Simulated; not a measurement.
## Data sheet: NiO (DFT)

NiO:
```
CELL_PARAMETERS angstrom
      1.47771     0.85315     4.81265
     -1.47771     0.85315     4.81265
      0.00000    -1.70631     4.81265
ATOMIC_POSITIONS crystal
  Ni 0.00000 0.00000 0.00000
  O  0.75000 0.75000 0.75000
  Ni 0.50000 0.50000 0.50000
  O  0.25000 0.25000 0.25000
```
The run is spin-polarised; directions of the spins, atom by atom: ↑ 0 ↓ 0.

Rock salt, slightly distorted: the antiferromagnetic order lowers the cubic group Fm-3m (No. 225) to the rhombohedral R-3m (No. 166), and the relaxed cell is slightly compressed along the cube's body diagonal that is normal to the planes of equal spin. Pseudocubic cell a = b = c ≈ 4.176 Å, with angles close to but not exactly right angles.

Method: DFT-HSE06 with PAW potentials. Structure relaxed to zero pressure with the same functional. Other levels are named where they apply.

Cell and energy:

```
Quantity             Result
---------------  ----------
Volume per atom     9.10 Å³
Density          6.81 g/cm³
```

Electronic structure:

```
Property                                               Value
----------------------------------------  ------------------
Band gap                                  4.51 eV (indirect)
Valence-band maximum                                    at T
Conduction-band minimum                                 at Γ
Smallest direct gap on the standard path             5.01 eV
```

Magnetism:

```
Quantity                    Value
--------------  -----------------
Magnetic order  antiferromagnetic
Net moment       0.00 μB per atom
```

Mechanics:

```
Item                                 Result
----------------------------------  -------
Bulk modulus (Birch–Murnaghan fit)  211 GPa
Pressure derivative B′                  4.4
```

Measured values beside these (the calculation is for a static lattice, so differences also hold thermal and zero-point effects unless the basis says static lattice):

| quantity | measured | HSE06 | basis and source |
|---|---|---|---|
| gap (eV) | 3.70 | 4.51 | optical gap; temperature not stated; as given in Peitao Liu, Cesare Franchini, Martijn Marsman et al., Journal of Physics Condensed Matter (2019), arXiv:1902.05025 |

The cell was relaxed with HSE06 under the symmetry of its start, as lowered by the spin order. Spin order of the final state: antiferromagnetic, chosen from 3 collinear starts compared on coarse meshes with r²SCAN (ties went to the first, and starts can fall back to one state), not a proven ground state. Textbook magnetic order: antiferromagnetic. Other orbital occupations within this spin state were not tried. The hybrid was solved on a coarse mesh, the path and, where they were found, the r²SCAN edge points; its band edges are the extreme levels among these. Point labels and valley counts follow the rhombohedral cell of the run, not the cubic one.

Potentials: the earlier of the program's two PAW sets. The files were generated under PBE; for other functionals the program regenerates the frozen cores, and for LDA and PBEsol the local potential too.
